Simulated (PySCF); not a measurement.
**Fluoroacetylene (C₂HF): electronic excitations at several levels of theory, part 1 of 2**

Aim: compute the electronic excitations of Fluoroacetylene (C₂HF) (`C#CF`) at several levels, and see how far they spread and what each costs.

The runs use PySCF 2.14.0, with density-fitted response routines of our own; the level of theory stands in each step. All values are computed, except where a source is named. Atoms are numbered from 0 throughout.

**What was measured.**

NIST CCCBDB Release 22 (SRD 101), experimental dipoles reports, for the gas: dipole moment 0.73 D.

The runs below are set against these values where they give the same quantity.

## Step 1: The starting structure

4 atoms, charge 0, multiplicity 1; geometry from: MMFF94s.

Bonds of the start (Å): C0–C1 1.20, C1–F2 1.34, C0–H3 1.06.

## Step 2: Relaxing the molecule at PBE0-D3(BJ)/def2-SVP

The job: settings as JSON, then the geometry in Å.

```
{"job": {"xc": "PBE0", "basis": "def2-SVP", "d3": "d3bj", "grid": 1, "kind": "geom"}, "charge": 0, "multiplicity": 1}
C     -0.639501     0.023547    -0.021430
C      0.506689    -0.018657    -0.373586
F      1.789235    -0.065881    -0.767635
H     -1.656423     0.060991     0.291011
```

Output:

```text
step   0  E = -176.21498894  max force = 0.068940
step   1  E = -176.21659643  max force = 0.012130
step   2  E = -176.21915012  max force = 0.005905
step   3  E = -176.21982324  max force = 0.001674
step   4  E = -176.21984091  max force = 0.000778
step   5  E = -176.21987055  max force = 0.001971
step   6  E = -176.21987877  max force = 0.001886
step   7  E = -176.21989146  max force = 0.001507
step   8  E = -176.21990433  max force = 0.001048
step   9  E = -176.21991128  max force = 0.001175
step  10  E = -176.21991674  max force = 0.000478
step  11  E = -176.21991747  max force = 0.000070
optimisation converged
```

Wall time 5.7 s (1 thread, shared host).

The steps of the relaxation:

```csv
step,energy from step 0 (eV),largest force component (eV/Å)
0,0.0000,3.5450
1,-0.0437,0.6237
2,-0.1132,0.3036
3,-0.1315,0.0861
4,-0.1320,0.0400
5,-0.1328,0.1014
6,-0.1331,0.0970
7,-0.1334,0.0775
8,-0.1338,0.0539
9,-0.1339,0.0604
10,-0.1341,0.0246
11,-0.1341,0.0036
```

Close pairs (by a distance rule), those that changed most:

```csv
bond,before (Å),after (Å),change (Å)
C1–F2,1.343,1.270,-0.072
C0–H3,1.064,1.073,+0.008
C0–C1,1.200,1.204,+0.004
```

The next job starts from the end point, and lists it.

```csv
at the end point,value
point group (found at 0.08 Å tolerance),C∞v
"rotational constants (GHz, main isotopes)","9.716, 9.716"
dipole moment (D),0.52
```

## Step 3: Excited states and response: PBE0/def2-SVPD

The job: settings as JSON, then the geometry in Å.

```
{"job": {"kind": "uv", "xc": "PBE0", "basis": "def2-SVPD", "ip": true}, "charge": 0, "multiplicity": 1}
C     -0.611726    -0.000086     0.005223
C      0.519015    -0.000136    -0.407178
F      1.712127     0.000228    -0.842731
H     -1.619416    -0.000006     0.373046
```

With the program's defaults for keys left out, this is: TDDFT PBE0/def2-SVPD, vertical, gas phase, core orbitals frozen in the response.

Output:

```text
coarse grid: 3880 points
cycle   1  E = -176.1686934790  dE =  4.383e-01  |g| = 4.076e-01  |ddm| = 5.415e+00
cycle   2  E = -176.1100596180  dE =  5.863e-02  |g| = 6.193e-01  |ddm| = 1.106e+00
cycle   3  E = -176.1974516943  dE = -8.739e-02  |g| = 1.512e-01  |ddm| = 7.722e-01
cycle   4  E = -176.2031705695  dE = -5.719e-03  |g| = 3.149e-02  |ddm| = 1.942e-01
cycle   5  E = -176.2033088432  dE = -1.383e-04  |g| = 8.160e-03  |ddm| = 2.170e-02
cycle   6  E = -176.2033219185  dE = -1.308e-05  |g| = 1.975e-03  |ddm| = 1.703e-02
cycle   7  E = -176.2033228625  dE = -9.440e-07  |g| = 1.361e-04  |ddm| = 5.097e-03
final grid: 39392 points
cycle   8  E = -176.2275234223  dE = -8.444e-06  |g| = 2.278e-03  |ddm| = 6.459e-02
cycle   9  E = -176.2275235932  dE = -1.709e-07  |g| = 2.299e-03  |ddm| = 7.468e-03
cycle  10  E = -176.2275247977  dE = -1.204e-06  |g| = 6.058e-04  |ddm| = 2.871e-03
cycle  11  E = -176.2275248599  dE = -6.228e-08  |g| = 1.249e-04  |ddm| = 5.085e-04
cycle  12  E = -176.2275248624  dE = -2.449e-09  |g| = 7.614e-05  |ddm| = 3.000e-04
cycle  13  E = -176.2275248638  dE = -1.411e-09  |g| = 4.162e-06  |ddm| = 7.141e-05
cycle  14  E = -176.2275248638  dE = -4.889e-12  |g| = 4.677e-07  |ddm| = 8.785e-06
converged SCF energy = -176.2275248638

Static polarisability (au): isotropic 23.063, principal 18.197 18.198 32.795

Singlet excitations
state   eV       nm        f      main configurations
  1   7.2438    171.2   0.00010   H->L+1 0.49, H-1->L+2 0.49
  2   7.2675    170.6   0.04675   H->L 0.85, H-1->L 0.14
  3   7.2675    170.6   0.04667   H-1->L 0.85, H->L 0.14
  4   7.5264    164.7   0.00000   H->L+2 0.50, H-1->L+1 0.50
  5   7.5264    164.7   0.00000   H-1->L+2 0.50, H->L+1 0.50
  6   8.7275    142.1   0.00548   H-1->L+3 0.99
  7   8.7276    142.1   0.00548   H->L+3 0.99
  8   9.7574    127.1   0.04971   H->L+4 0.97
  9   9.7574    127.1   0.04970   H-1->L+4 0.97
 10  10.6329    116.6   0.00000   H->L+5 0.50, H-1->L+6 0.50

Triplet excitations (Tamm-Dancoff, eV): 5.7930 6.3967 6.3967 6.7177
Vertical ionisation energy (delta-SCF) = 11.2379 eV
```

It took 3.1 s on 1 thread, shared host.

Frontier orbitals and where they lie:

```csv
orbital,eV,atoms
HOMO−3,-14.99,"F2 83 %, C1 14 %"
HOMO−2,-14.83,"C0 50 %, H3 36 %, C1 11 %"
HOMO−1,-8.33,"C0 44 %, C1 39 %, F2 13 %"
HOMO,-8.33,"C0 44 %, C1 39 %, F2 13 %"
LUMO,0.45,"C1 57 %, C0 21 %, F2 20 %"
LUMO+1,1.43,"C0 40 %, C1 33 %, H3 15 %"
LUMO+2,1.43,"C0 40 %, C1 33 %, H3 15 %"
```

With each of the 10 states as a Gaussian band of 0.4 eV half-width at 1/e, the curve within the window shown has maxima at 170 nm (ε 3,800), 141 nm (ε 450), 127 nm (ε 4,000) L/(mol cm). Beyond the last state computed it falls off for lack of states. The curve at chosen wavelengths:

```csv
nm,ε (L/mol/cm)
113,1
116,27
119,347
122,1698
125,3626
128,3775
131,2124
133,1111
136,443
139,411
142,447
145,345
148,188
151,91
154,121
157,377
160,998
163,1996
166,3069
168,3580
171,3759
174,3237
177,2330
180,1429
183,758
186,353
```

Further results of this job:

```csv
property,computed,measured
dipole moment (D),0.64,0.73
polarisability (Å³),3.42,–
HOMO–LUMO gap (eV),8.78,–
−ε(HOMO) (eV),8.33,–
```

Measured: gas; NIST CCCBDB Release 22 (SRD 101), experimental dipoles.

## Step 4: Ultraviolet spectrum: BHandHLYP/def2-SVPD

The job: settings as JSON, then the geometry in Å.

```
{"job": {"kind": "uv", "xc": "BHandHLYP", "basis": "def2-SVPD", "ip": true}, "charge": 0, "multiplicity": 1}
C     -0.611726    -0.000086     0.005223
C      0.519015    -0.000136    -0.407178
F      1.712127     0.000228    -0.842731
H     -1.619416    -0.000006     0.373046
```

Level: TDDFT BHandHLYP/def2-SVPD, vertical, gas phase, core orbitals frozen in the response.

Output:

```text
coarse grid: 3880 points
cycle   1  E = -176.2784121042  dE =  4.673e-01  |g| = 3.951e-01  |ddm| = 5.438e+00
cycle   2  E = -176.2701395853  dE =  8.273e-03  |g| = 4.277e-01  |ddm| = 1.168e+00
cycle   3  E = -176.3094162369  dE = -3.928e-02  |g| = 8.442e-02  |ddm| = 6.461e-01
cycle   4  E = -176.3111803686  dE = -1.764e-03  |g| = 2.879e-02  |ddm| = 9.607e-02
cycle   5  E = -176.3113206450  dE = -1.403e-04  |g| = 5.946e-03  |ddm| = 5.617e-02
cycle   6  E = -176.3113278978  dE = -7.253e-06  |g| = 1.004e-03  |ddm| = 2.855e-02
final grid: 39392 points
cycle   7  E = -176.3293895392  dE = -5.551e-06  |g| = 8.398e-04  |ddm| = 3.882e-02
cycle   8  E = -176.3293895054  dE =  3.381e-08  |g| = 9.864e-04  |ddm| = 3.921e-03
cycle   9  E = -176.3293897385  dE = -2.331e-07  |g| = 1.659e-04  |ddm| = 1.244e-03
cycle  10  E = -176.3293897466  dE = -8.140e-09  |g| = 3.378e-05  |ddm| = 3.404e-04
cycle  11  E = -176.3293897469  dE = -2.977e-10  |g| = 1.124e-05  |ddm| = 5.717e-05
converged SCF energy = -176.3293897469

Static polarisability (au): isotropic 22.659, principal 17.909 17.909 32.158

Singlet excitations
state   eV       nm        f      main configurations
  1   7.0504    175.9   0.00000   H->L+2 0.48, H-1->L+3 0.48
  2   7.3513    168.7   0.00002   H-1->L+3 0.48, H->L+2 0.48
  3   7.3513    168.7   0.00002   H->L+3 0.48, H-1->L+2 0.48
  4   7.4143    167.2   0.05337   H-1->L 0.90
  5   7.4143    167.2   0.05337   H->L 0.90
  6   8.9504    138.5   0.00508   H-1->L+1 0.96
  7   8.9505    138.5   0.00509   H->L+1 0.96
  8  10.0199    123.7   0.04878   H->L+4 0.83, H->L+7 0.12
  9  10.0199    123.7   0.04877   H-1->L+4 0.83, H-1->L+7 0.12
 10  10.8575    114.2   0.00000   H->L+6 0.49, H-1->L+5 0.49

Triplet excitations (Tamm-Dancoff, eV): 5.7411 6.3710 6.3710 6.8757
Vertical ionisation energy (delta-SCF) = 11.1490 eV
```

Wall time 2.9 s (1 thread, shared host).

In short: HOMO -9.54 eV, LUMO 0.92 eV; lowest singlet 7.05 eV.

## Step 5: Excited states and response: CAM-B3LYP/def2-SVPD

The job: settings as JSON, then the geometry in Å.

```
{"job": {"kind": "uv", "xc": "CAM-B3LYP", "basis": "def2-SVPD", "ip": true}, "charge": 0, "multiplicity": 1}
C     -0.611726    -0.000086     0.005223
C      0.519015    -0.000136    -0.407178
F      1.712127     0.000228    -0.842731
H     -1.619416    -0.000006     0.373046
```

Method: TDDFT CAM-B3LYP/def2-SVPD, vertical, gas phase, core orbitals frozen in the response.

Output:

```text
coarse grid: 3880 points
cycle   1  E = -176.2895809545  dE =  4.447e-01  |g| = 4.098e-01  |ddm| = 6.240e+00
cycle   2  E = -176.2734703781  dE =  1.611e-02  |g| = 4.820e-01  |ddm| = 1.242e+00
cycle   3  E = -176.3226650084  dE = -4.919e-02  |g| = 8.793e-02  |ddm| = 7.124e-01
cycle   4  E = -176.3244731981  dE = -1.808e-03  |g| = 3.057e-02  |ddm| = 1.103e-01
cycle   5  E = -176.3246235722  dE = -1.504e-04  |g| = 6.944e-03  |ddm| = 6.042e-02
cycle   6  E = -176.3246327998  dE = -9.228e-06  |g| = 1.325e-03  |ddm| = 3.307e-02
final grid: 39392 points
cycle   7  E = -176.3522208383  dE = -9.972e-06  |g| = 1.042e-03  |ddm| = 4.178e-02
cycle   8  E = -176.3522206659  dE =  1.724e-07  |g| = 1.450e-03  |ddm| = 4.573e-03
cycle   9  E = -176.3522211284  dE = -4.624e-07  |g| = 1.307e-04  |ddm| = 1.556e-03
cycle  10  E = -176.3522211330  dE = -4.656e-09  |g| = 6.531e-05  |ddm| = 3.837e-04
cycle  11  E = -176.3522211338  dE = -7.526e-10  |g| = 1.519e-05  |ddm| = 6.278e-05
converged SCF energy = -176.3522211338

Static polarisability (au): isotropic 23.052, principal 18.108 18.108 32.940

Singlet excitations
state   eV       nm        f      main configurations
  1   7.0967    174.7   0.00001   H->L+2 0.49, H-1->L+3 0.49
  2   7.1847    172.6   0.04632   H-1->L 0.54, H->L 0.42
  3   7.1847    172.6   0.04632   H->L 0.54, H-1->L 0.42
  4   7.3632    168.4   0.00000   H-1->L+3 0.49, H->L+2 0.49
  5   7.3632    168.4   0.00000   H->L+3 0.49, H-1->L+2 0.49
  6   8.7678    141.4   0.00723   H-1->L+1 0.97
  7   8.7678    141.4   0.00723   H->L+1 0.97
  8   9.8036    126.5   0.04329   H->L+4 0.86, H->L+7 0.11
  9   9.8037    126.5   0.04329   H-1->L+4 0.86, H-1->L+7 0.11
 10  10.6121    116.8   0.00000   H->L+5 0.47, H-1->L+6 0.47

Triplet excitations (Tamm-Dancoff, eV): 5.8228 6.3876 6.3876 6.6918
Vertical ionisation energy (delta-SCF) = 11.3122 eV
```

It took 3.6 s on 1 thread, shared host.

This run: HOMO -9.74 eV, LUMO 1.05 eV; lowest singlet 7.10 eV.

## Step 6: Ultraviolet spectrum: wB97X-D/def2-SVPD

The job: settings as JSON, then the geometry in Å.

```
{"job": {"kind": "uv", "xc": "wB97X-D", "basis": "def2-SVPD", "ip": true}, "charge": 0, "multiplicity": 1}
C     -0.611726    -0.000086     0.005223
C      0.519015    -0.000136    -0.407178
F      1.712127     0.000228    -0.842731
H     -1.619416    -0.000006     0.373046
```

With the program's defaults for keys left out, this is: TDDFT wB97X-D/def2-SVPD, vertical, gas phase, core orbitals frozen in the response.

Output:

```text
coarse grid: 3880 points
cycle   1  E = -176.2989393547  dE =  4.400e-01  |g| = 4.064e-01  |ddm| = 5.438e+00
cycle   2  E = -176.2972753985  dE =  1.664e-03  |g| = 4.159e-01  |ddm| = 9.463e-01
cycle   3  E = -176.3330008812  dE = -3.573e-02  |g| = 7.191e-02  |ddm| = 6.349e-01
cycle   4  E = -176.3342431461  dE = -1.242e-03  |g| = 2.505e-02  |ddm| = 1.396e-01
cycle   5  E = -176.3343509429  dE = -1.078e-04  |g| = 7.460e-03  |ddm| = 6.765e-02
cycle   6  E = -176.3343620805  dE = -1.114e-05  |g| = 9.247e-04  |ddm| = 3.451e-02
cycle   7  E = -176.3343623402  dE = -2.597e-07  |g| = 2.083e-04  |ddm| = 5.994e-03
final grid: 39392 points
cycle   8  E = -176.3589327929  dE = -3.232e-05  |g| = 3.987e-03  |ddm| = 8.446e-02
cycle   9  E = -176.3589336296  dE = -8.367e-07  |g| = 3.925e-03  |ddm| = 1.053e-02
cycle  10  E = -176.3589360621  dE = -2.432e-06  |g| = 6.435e-04  |ddm| = 3.264e-03
cycle  11  E = -176.3589361536  dE = -9.149e-08  |g| = 2.343e-04  |ddm| = 1.785e-03
cycle  12  E = -176.3589361671  dE = -1.351e-08  |g| = 1.124e-04  |ddm| = 5.671e-04
cycle  13  E = -176.3589361699  dE = -2.787e-09  |g| = 6.740e-06  |ddm| = 1.410e-04
cycle  14  E = -176.3589361699  dE = -3.402e-11  |g| = 1.353e-06  |ddm| = 4.111e-05
converged SCF energy = -176.3589361699

Static polarisability (au): isotropic 23.397, principal 18.636 18.637 32.919

Singlet excitations
state   eV       nm        f      main configurations
  1   7.2177    171.8   0.00000   H-1->L+2 0.49, H->L+3 0.49
  2   7.4002    167.5   0.05767   H->L 0.95
  3   7.4003    167.5   0.05768   H-1->L 0.95
  4   7.4573    166.3   0.00002   H->L+3 0.49, H-1->L+2 0.49
  5   7.4578    166.2   0.00002   H->L+2 0.49, H-1->L+3 0.49
  6   9.0739    136.6   0.00784   H-1->L+1 0.97
  7   9.0739    136.6   0.00783   H->L+1 0.97
  8   9.8795    125.5   0.04408   H-1->L+4 0.90, H-1->L+7 0.08
  9   9.8797    125.5   0.04411   H->L+4 0.90, H->L+7 0.08
 10  10.9364    113.4   0.00000   H->L+5 0.49, H-1->L+6 0.49

Triplet excitations (Tamm-Dancoff, eV): 5.9621 6.5918 6.5924 6.9728
Vertical ionisation energy (delta-SCF) = 11.2439 eV
```

It took 3.6 s on 1 thread, shared host.

This run: HOMO -10.25 eV, LUMO 2.02 eV; lowest singlet 7.22 eV.

## Step 7: Ultraviolet spectrum: LC-wPBE/def2-SVPD

The job: settings as JSON, then the geometry in Å.

```
{"job": {"kind": "uv", "xc": "LC-wPBE", "basis": "def2-SVPD", "ip": true}, "charge": 0, "multiplicity": 1}
C     -0.611726    -0.000086     0.005223
C      0.519015    -0.000136    -0.407178
F      1.712127     0.000228    -0.842731
H     -1.619416    -0.000006     0.373046
```

Level: TDDFT LC-wPBE/def2-SVPD, vertical, gas phase, core orbitals frozen in the response.

Output:

```text
coarse grid: 3880 points
cycle   1  E = -176.2347872105  dE =  4.497e-01  |g| = 4.175e-01  |ddm| = 5.433e+00
cycle   2  E = -176.2437881767  dE = -9.001e-03  |g| = 3.758e-01  |ddm| = 9.166e-01
cycle   3  E = -176.2717886412  dE = -2.800e-02  |g| = 6.484e-02  |ddm| = 6.736e-01
cycle   4  E = -176.2728177818  dE = -1.029e-03  |g| = 2.107e-02  |ddm| = 2.045e-01
cycle   5  E = -176.2728924678  dE = -7.469e-05  |g| = 9.070e-03  |ddm| = 1.005e-01
cycle   6  E = -176.2729119481  dE = -1.948e-05  |g| = 7.669e-04  |ddm| = 4.005e-02
cycle   7  E = -176.2729122000  dE = -2.519e-07  |g| = 9.178e-05  |ddm| = 9.563e-03
final grid: 39392 points
cycle   8  E = -176.3042772285  dE = -8.313e-06  |g| = 6.338e-03  |ddm| = 6.096e-02
cycle   9  E = -176.3042731804  dE =  4.048e-06  |g| = 7.225e-03  |ddm| = 8.419e-03
cycle  10  E = -176.3042838494  dE = -1.067e-05  |g| = 2.713e-04  |ddm| = 4.998e-03
cycle  11  E = -176.3042838611  dE = -1.175e-08  |g| = 1.813e-04  |ddm| = 8.569e-04
cycle  12  E = -176.3042838691  dE = -7.954e-09  |g| = 1.564e-05  |ddm| = 6.588e-04
cycle  13  E = -176.3042838692  dE = -9.382e-11  |g| = 4.028e-06  |ddm| = 4.327e-05
converged SCF energy = -176.3042838692

Static polarisability (au): isotropic 22.696, principal 17.779 17.779 32.530

Singlet excitations
state   eV       nm        f      main configurations
  1   7.1285    173.9   0.00000   H->L+2 0.48, H-1->L+3 0.48
  2   7.4861    165.6   0.00000   H->L+3 0.42, H-1->L+2 0.42
  3   7.4861    165.6   0.00000   H-1->L+3 0.42, H->L+2 0.42
  4   7.6706    161.6   0.05029   H->L 0.74, H-1->L 0.15
  5   7.6706    161.6   0.05028   H-1->L 0.74, H->L 0.15
  6   9.5231    130.2   0.00970   H->L+1 0.93
  7   9.5232    130.2   0.00970   H-1->L+1 0.93
  8  10.2443    121.0   0.04128   H-1->L+4 0.68, H-1->L+7 0.24
  9  10.2443    121.0   0.04128   H->L+4 0.68, H->L+7 0.24
 10  11.3081    109.6   0.00000   H->L+5 0.48, H-1->L+6 0.48

Triplet excitations (Tamm-Dancoff, eV): 5.7023 6.3245 6.3245 7.0810
Vertical ionisation energy (delta-SCF) = 11.3074 eV
```

Wall time 4.9 s (1 thread, shared host).

Key values: HOMO -11.19 eV, LUMO 2.11 eV; lowest singlet 7.13 eV.

## Step 8: Excited states and response: PBE0/6-31G*

The job: settings as JSON, then the geometry in Å.

```
{"job": {"kind": "uv", "xc": "PBE0", "basis": "6-31G*"}, "charge": 0, "multiplicity": 1}
C     -0.611726    -0.000086     0.005223
C      0.519015    -0.000136    -0.407178
F      1.712127     0.000228    -0.842731
H     -1.619416    -0.000006     0.373046
```

With the program's defaults for keys left out, this is: TDDFT PBE0/6-31G*, vertical, gas phase, core orbitals frozen in the response.

Output:

```text
coarse grid: 3880 points
cycle   1  E = -176.3168732039  dE =  4.578e-01  |g| = 4.341e-01  |ddm| = 2.191e+00
cycle   2  E = -176.2643245145  dE =  5.255e-02  |g| = 6.205e-01  |ddm| = 6.823e-01
cycle   3  E = -176.3485442422  dE = -8.422e-02  |g| = 1.674e-01  |ddm| = 5.111e-01
cycle   4  E = -176.3555684304  dE = -7.024e-03  |g| = 3.440e-02  |ddm| = 1.556e-01
cycle   5  E = -176.3557453297  dE = -1.769e-04  |g| = 7.366e-03  |ddm| = 2.754e-02
cycle   6  E = -176.3557570287  dE = -1.170e-05  |g| = 1.413e-03  |ddm| = 7.100e-03
cycle   7  E = -176.3557575320  dE = -5.034e-07  |g| = 1.270e-04  |ddm| = 1.218e-03
final grid: 39392 points
cycle   8  E = -176.3443434922  dE = -7.992e-06  |g| = 3.009e-03  |ddm| = 9.134e-03
cycle   9  E = -176.3443429671  dE =  5.252e-07  |g| = 3.729e-03  |ddm| = 5.005e-03
cycle  10  E = -176.3443456843  dE = -2.717e-06  |g| = 7.318e-04  |ddm| = 3.103e-03
cycle  11  E = -176.3443457840  dE = -9.968e-08  |g| = 2.491e-04  |ddm| = 7.333e-04
cycle  12  E = -176.3443457986  dE = -1.461e-08  |g| = 5.914e-05  |ddm| = 2.073e-04
cycle  13  E = -176.3443457994  dE = -8.280e-10  |g| = 3.176e-06  |ddm| = 4.249e-05
converged SCF energy = -176.3443457994

Static polarisability (au): isotropic 15.764, principal 8.865 8.865 29.562

Singlet excitations
state   eV       nm        f      main configurations
  1   7.4390    166.7   0.00000   H->L+1 0.27, H-1->L 0.27, H->L 0.23
  2   7.7751    159.5   0.00000   H-1->L 0.30, H->L+1 0.30, H-1->L+1 0.20
  3   7.7752    159.5   0.00000   H-1->L+1 0.30, H->L 0.30, H->L+1 0.20
  4   8.6337    143.6   0.00987   H->L+2 0.89, H-1->L+2 0.09
  5   8.6337    143.6   0.00987   H-1->L+2 0.89, H->L+2 0.09
  6  10.4747    118.4   0.02001   H->L+3 0.97
  7  10.4747    118.4   0.02001   H-1->L+3 0.97
  8  12.1765    101.8   0.95283   H-1->L+1 0.24, H->L 0.24, H->L+1 0.21
  9  14.4843     85.6   0.00000   H-3->L 0.26, H-2->L+1 0.26, H-2->L 0.24
 10  14.6447     84.7   0.00000   H-3->L 0.28, H-2->L+1 0.28, H-2->L 0.22

Triplet excitations (Tamm-Dancoff, eV): 5.8775 6.5279 6.5279 7.4638
```

Wall time 1.1 s (1 thread, shared host).

Key values: HOMO -7.89 eV, LUMO 2.21 eV; lowest singlet 7.44 eV.

## Step 9: TDDFT and polarisability: PBE0/def2-SVP

The job: settings as JSON, then the geometry in Å.

```
{"job": {"kind": "uv", "xc": "PBE0", "basis": "def2-SVP"}, "charge": 0, "multiplicity": 1}
C     -0.611726    -0.000086     0.005223
C      0.519015    -0.000136    -0.407178
F      1.712127     0.000228    -0.842731
H     -1.619416    -0.000006     0.373046
```

With the program's defaults for keys left out, this is: TDDFT PBE0/def2-SVP, vertical, gas phase, core orbitals frozen in the response.

Output:

```text
coarse grid: 3880 points
cycle   1  E = -176.1568493904  dE =  4.320e-01  |g| = 4.309e-01  |ddm| = 2.374e+00
cycle   2  E = -176.0985236598  dE =  5.833e-02  |g| = 6.347e-01  |ddm| = 7.056e-01
cycle   3  E = -176.1878293366  dE = -8.931e-02  |g| = 1.603e-01  |ddm| = 5.510e-01
cycle   4  E = -176.1942331046  dE = -6.404e-03  |g| = 3.642e-02  |ddm| = 1.557e-01
cycle   5  E = -176.1944349691  dE = -2.019e-04  |g| = 7.211e-03  |ddm| = 2.606e-02
cycle   6  E = -176.1944462269  dE = -1.126e-05  |g| = 1.657e-03  |ddm| = 8.234e-03
cycle   7  E = -176.1944469118  dE = -6.849e-07  |g| = 1.109e-04  |ddm| = 1.492e-03
final grid: 39392 points
cycle   8  E = -176.2186802575  dE = -8.024e-06  |g| = 2.327e-03  |ddm| = 9.882e-03
cycle   9  E = -176.2186803755  dE = -1.180e-07  |g| = 2.416e-03  |ddm| = 4.359e-03
cycle  10  E = -176.2186816529  dE = -1.277e-06  |g| = 6.999e-04  |ddm| = 2.228e-03
cycle  11  E = -176.2186817443  dE = -9.139e-08  |g| = 1.675e-04  |ddm| = 6.376e-04
cycle  12  E = -176.2186817505  dE = -6.179e-09  |g| = 5.808e-05  |ddm| = 1.646e-04
cycle  13  E = -176.2186817513  dE = -7.832e-10  |g| = 3.419e-06  |ddm| = 4.032e-05
converged SCF energy = -176.2186817513

Static polarisability (au): isotropic 16.737, principal 10.054 10.054 30.103

Singlet excitations
state   eV       nm        f      main configurations
  1   7.3836    167.9   0.00000   H->L 0.34, H-1->L+1 0.34, H->L+1 0.16
  2   7.7005    161.0   0.00000   H-1->L+1 0.38, H->L 0.38, H-1->L 0.12
  3   7.7005    161.0   0.00000   H->L+1 0.38, H-1->L 0.38, H-1->L+1 0.12
  4   8.6042    144.1   0.02736   H->L+2 0.94
  5   8.6042    144.1   0.02736   H-1->L+2 0.94
  6   9.7214    127.5   0.01389   H->L+3 0.95
  7   9.7214    127.5   0.01389   H-1->L+3 0.95
  8  12.0132    103.2   1.02487   H-1->L 0.31, H->L+1 0.31, H-1->L+1 0.15
  9  13.5987     91.2   0.12515   H->L+4 0.94
 10  13.5988     91.2   0.12514   H-1->L+4 0.94

Triplet excitations (Tamm-Dancoff, eV): 5.8636 6.4941 6.4941 7.4082
```

It took 1.1 s on 1 thread, shared host.

In short: HOMO -8.19 eV, LUMO 1.81 eV; lowest singlet 7.38 eV.

(Continued in part 2 of 2.)
